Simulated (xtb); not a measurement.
xtb input (GFN2-xTB):

```bash
xtb mol.xyz --gfn 2 --sp --chrg -1 --uhf 0
```
mol.xyz:
```
8

S     -0.00339682    -0.00829351     1.17788329
C      0.00170050     1.27084117    -0.10510870
C     -0.00115788    -1.20666460    -0.05900771
C      0.00485736     0.80468746    -1.38105410
C      0.00306320    -0.63891180    -1.30946501
H      0.00173214     2.28649150     0.27241401
H     -0.00306457    -2.25722682     0.20206005
H      0.00490248    -1.27628193    -2.19279362
```

Output:

```
           -------------------------------------------------
          |                Calculation Setup                |
           -------------------------------------------------

           -------------------------------------------------
          |                 G F N 2 - x T B                 |
           -------------------------------------------------

        Reference                      10.1021/acs.jctc.8b01176
      * Hamiltonian:
        H0-scaling (s, p, d)           1.850000    2.230000    2.230000
        zeta-weighting                 0.500000
      * Dispersion:
        s8                             2.700000
        a1                             0.520000
        a2                             5.000000
        s9                             5.000000
      * Repulsion:
        kExp                           1.500000    1.000000
        rExp                           1.000000
      * Coulomb:
        alpha                          2.000000
        third order                    shell-resolved
        anisotropic                    true
        a3                             3.000000
        a5                             4.000000
        cn-shift                       1.200000
        cn-exp                         4.000000
        max-rad                        5.000000

          ...................................................
          :                      SETUP                      :
          :.................................................:
          :  # basis functions                  29          :
          :  # atomic orbitals                  28          :
          :  # shells                           14          :
          :  # electrons                        26          :
          :  max. iterations                   250          :
          :  Hamiltonian                  GFN2-xTB          :
          :  restarted?                      false          :
          :  GBSA solvation                  false          :
          :  PC potential                    false          :
          :  electronic temp.          300.0000000     K    :
          :  accuracy                    1.0000000          :
          :  -> integral cutoff          0.2500000E+02      :
          :  -> integral neglect         0.1000000E-07      :
          :  -> SCF convergence          0.1000000E-05 Eh   :
          :  -> wf. convergence          0.1000000E-03 e    :
          :  Broyden damping             0.4000000          :
          :  net charge                         -1          :
          :  unpaired electrons                  0          :
          ...................................................

 iter      E             dE          RMSdq      gap      omega  full diag
   1    -13.5429375 -0.135429E+02  0.615E+00    3.10       0.0  T
   2    -13.5737806 -0.308431E-01  0.413E+00    1.54       1.0  T
   3    -13.5801751 -0.639446E-02  0.214E+00    2.75       1.0  T
   4    -13.6025666 -0.223915E-01  0.118E+00    2.14       1.0  T
   5    -13.6080818 -0.551522E-02  0.263E-01    2.22       1.0  T
   6    -13.6081560 -0.741872E-04  0.175E-01    2.25       1.0  T
   7    -13.6082367 -0.807506E-04  0.802E-02    2.25       1.0  T
   8    -13.6082630 -0.263169E-04  0.358E-02    2.25       1.0  T
   9    -13.6082645 -0.148342E-05  0.106E-02    2.26       3.3  T
  10    -13.6082652 -0.687285E-06  0.352E-03    2.25      10.0  T
  11    -13.6082653 -0.809731E-07  0.948E-04    2.25      37.3  T
  12    -13.6082653 -0.443104E-08  0.353E-04    2.25     100.0  T

   *** convergence criteria satisfied after 12 iterations ***

         #    Occupation            Energy/Eh            Energy/eV
      -------------------------------------------------------------
         1        2.0000           -0.5072771             -13.8037
       ...           ...                  ...                  ...
         7        2.0000           -0.2535983              -6.9008
         8        2.0000           -0.2460504              -6.6954
         9        2.0000           -0.2396413              -6.5210
        10        2.0000           -0.2201020              -5.9893
        11        2.0000           -0.1705768              -4.6416
        12        2.0000           -0.1509232              -4.1068
        13        2.0000           -0.1057459              -2.8775 (HOMO)
        14                         -0.0229271              -0.6239 (LUMO)
        15                          0.0116470               0.3169
        16                          0.0745679               2.0291
        17                          0.0890111               2.4221
        18                          0.2010290               5.4703
       ...                                ...                  ...
        28                          0.8231573              22.3992
      -------------------------------------------------------------
                  HL-Gap            0.0828187 Eh            2.2536 eV
             Fermi-level           -0.0643365 Eh           -1.7507 eV

 SCC (total)                   0 d,  0 h,  0 min,  0.010 sec
 SCC setup                      ...        0 min,  0.000 sec (  1.545%)
 Dispersion                     ...        0 min,  0.000 sec (  0.818%)
 classical contributions        ...        0 min,  0.000 sec (  0.299%)
 integral evaluation            ...        0 min,  0.001 sec ( 13.322%)
 iterations                     ...        0 min,  0.005 sec ( 51.173%)
 molecular gradient             ...        0 min,  0.003 sec ( 29.762%)
 printout                       ...        0 min,  0.000 sec (  2.900%)

         :::::::::::::::::::::::::::::::::::::::::::::::::::::
         ::                     SUMMARY                     ::
         :::::::::::::::::::::::::::::::::::::::::::::::::::::
         :: total energy             -13.432236648617 Eh    ::
         :: gradient norm              0.043274874717 Eh/a0 ::
         :: HOMO-LUMO gap              2.253612112003 eV    ::
         ::.................................................::
         :: SCC energy               -13.608264263164 Eh    ::
         :: -> isotropic ES            0.115701456775 Eh    ::
         :: -> anisotropic ES          0.003655542677 Eh    ::
         :: -> anisotropic XC          0.006336187921 Eh    ::
         :: -> dispersion             -0.006782678477 Eh    ::
         :: repulsion energy           0.176027614548 Eh    ::
         :: add. restraining           0.000000000000 Eh    ::
         :: total charge              -1.000000000000 e     ::
         :::::::::::::::::::::::::::::::::::::::::::::::::::::

           -------------------------------------------------
          |                Property Printout                |
           -------------------------------------------------

    * Orbital Energies and Occupations

         #    Occupation            Energy/Eh            Energy/eV
      -------------------------------------------------------------
         1        2.0000           -0.5072771             -13.8037
         2        2.0000           -0.4067339             -11.0678
         3        2.0000           -0.3761817             -10.2364
         4        2.0000           -0.3463916              -9.4258
         5        2.0000           -0.3227327              -8.7820
         6        2.0000           -0.3009281              -8.1887
         7        2.0000           -0.2535983              -6.9008
         8        2.0000           -0.2460504              -6.6954
         9        2.0000           -0.2396413              -6.5210
        10        2.0000           -0.2201020              -5.9893
        11        2.0000           -0.1705768              -4.6416
        12        2.0000           -0.1509232              -4.1068
        13        2.0000           -0.1057459              -2.8775 (HOMO)
        14                         -0.0229271              -0.6239 (LUMO)
        15                          0.0116470               0.3169
        16                          0.0745679               2.0291
        17                          0.0890111               2.4221
        18                          0.2010290               5.4703
        19                          0.2261024               6.1526
        20                          0.2328846               6.3371
        21                          0.3218644               8.7584
        22                          0.3494331               9.5086
        23                          0.4017400              10.9319
        24                          0.4748698              12.9219
       ...                                ...                  ...
        28                          0.8231573              22.3992
      -------------------------------------------------------------
                  HL-Gap            0.0828187 Eh            2.2536 eV
             Fermi-level           -0.0643365 Eh           -1.7507 eV

     #   Z          covCN         q      C6AA      α(0)
     1  16 S        2.188    -0.415   159.441    21.252
     2   6 C        2.965    -0.016    28.409     8.743
     3   6 C        2.901    -0.010    28.274     8.719
     4   6 C        2.045    -0.306    40.424    10.269
     5   6 C        3.141    -0.042    28.799     8.782
     6   1 H        0.925    -0.073     4.706     3.392
     7   1 H        0.925    -0.062     4.406     3.282
     8   1 H        0.925    -0.074     4.742     3.406

 Mol. C6AA /au·bohr⁶  :       1715.897090
 Mol. C8AA /au·bohr⁸  :      53353.088596
 Mol. α(0) /au        :         67.844546

Wiberg/Mayer (AO) data.
largest (>0.10) Wiberg bond orders for each atom

 ---------------------------------------------------------------------------
     #   Z sym  total        # sym  WBO       # sym  WBO       # sym  WBO
 ---------------------------------------------------------------------------
     1  16 S    2.474 --     3 C    1.151     2 C    0.939     4 C    0.224
                             5 C    0.129
     2   6 C    3.871 --     4 C    1.786     6 H    0.969     1 S    0.939
                             3 C    0.139
     3   6 C    3.923 --     5 C    1.633     1 S    1.151     7 H    0.966
                             2 C    0.139
     4   6 C    3.259 --     2 C    1.786     5 C    1.200     1 S    0.224
     5   6 C    3.959 --     3 C    1.633     4 C    1.200     8 H    0.961
                             1 S    0.129
     6   1 H    0.995 --     2 C    0.969
     7   1 H    0.996 --     3 C    0.966
     8   1 H    0.994 --     5 C    0.961
 ---------------------------------------------------------------------------

Topologies differ in total number of bonds
Writing topology from bond orders to xtbtopo.mol

molecular dipole:
                 x           y           z       tot (Debye)
 q only:       -0.001      -0.294       0.232
   full:       -0.002      -0.744       0.354       2.093
molecular quadrupole (traceless):
                xx          xy          yy          xz          yz          zz
 q only:        4.779      -0.008      -0.994       0.025       0.456      -3.784
  q+dip:        4.560      -0.013       2.245       0.037       3.780      -6.805
   full:        5.613      -0.015       2.024       0.042       3.896      -7.637

           -------------------------------------------------
          | TOTAL ENERGY              -13.432236648617 Eh   |
          | GRADIENT NORM               0.043274874717 Eh/α |
          | HOMO-LUMO GAP               2.253612112003 eV   |
           -------------------------------------------------

------------------------------------------------------------------------
------------------------------------------------------------------------
 total:
Note: The following floating-point exceptions are signalling: IEEE_UNDERFLOW_FLAG IEEE_DENORMAL
normal termination of xtb
 SCF:
```
